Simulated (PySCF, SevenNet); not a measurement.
For rock-salt LiF, the machine-learned potential SevenNet-l3i5 (trained on PBE and PBE+U data) gives:

| Item | Value |
|---|---|
| equilibrium lattice constant a | 4.085 Å |
| bulk modulus B0 | 59.3 GPa |

Task: What does CCSD(T) (PySCF, GTH pseudopotentials, Gaussian basis) give for the same quantities?

Result: 
- lattice constant a: 4.013 Å (decreases by 1.8 %)
- bulk modulus: 71.7 GPa (grows by 21 %)

For comparison: lattice constant a 3.972 Å (measured, static lattice: zero-point anharmonic expansion removed, our sources range from 3.964 to 3.974; as tabulated in Mejia-Rodriguez and Trickey (2018), arXiv:1807.09216); bulk modulus 76.3 GPa (measured, 0 K value with the zero-point phonon effect removed; as tabulated in Mejia-Rodriguez and Trickey (2018), arXiv:1807.09216).

Changes are worked out from the printed values.

Unless a cell is named, each level is at its own relaxed cell (SevenNet-l3i5 8.52, CCSD(T) 8.08 Å³/atom).
